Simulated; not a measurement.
System: zinc-blende CuCl. Method: r²SCAN+rVV10 (PAW).

Run with plane-wave cutoff 560 eV, 12×12×12 k mesh, Fermi–Dirac smearing 0.01 eV, no spin polarisation, scalar-relativistic PAW data made under PBE.

Pressure at four volumes; x = ln(V/18.858 Å³). One pressure is withheld.

```json
[
 {"V (Å³/atom)": "17.727", "x": "-0.0618", "P (GPa)": "?"},
 {"V (Å³/atom)": "18.104", "x": "-0.0408", "P (GPa)": "2.77"},
 {"V (Å³/atom)": "18.858", "x": "0.0000", "P (GPa)": "0.01"},
 {"V (Å³/atom)": "19.990", "x": "0.0583", "P (GPa)": "-3.06"}
]
```

Pass a parabola P(x) through the three rows shown, estimate the bulk modulus and its pressure derivative near zero pressure, and predict the withheld pressure.

Slopes between the rows: (0.01 − (2.77))/(0.0000 − (-0.0408)) = -67.65 and (-3.06 − (0.01))/(0.0583 − (0.0000)) = -52.66 GPa. Their difference over the span 0.0991 is c = 14.99/0.0991 = 151.3 GPa, so P(x) = 2.77 + (-67.65)(x − (-0.0408)) + 151.3 (x − (-0.0408))(x − (0.0000)). At the middle row B = −dP/dx = −[-67.65 + 151.3 × 0.0408] = 61.5 GPa, and B′ = dB/dP = 2c/B = 4.9. At x = -0.0618 the parabola gives 4.39 GPa; the run gives 4.42 GPa. The Birch–Murnaghan fit to the energies at all volumes has B0 = 61.0 GPa and B′ = 5.0.

Measured, for comparison: bulk modulus 38.1 GPa (temperature not stated, not corrected to a static lattice; as tabulated in Gopakumar et al. (2017), arXiv:1612.07068). Computed (rounded) less measured: bulk modulus +60 %.

The program is a code for electronic structure.
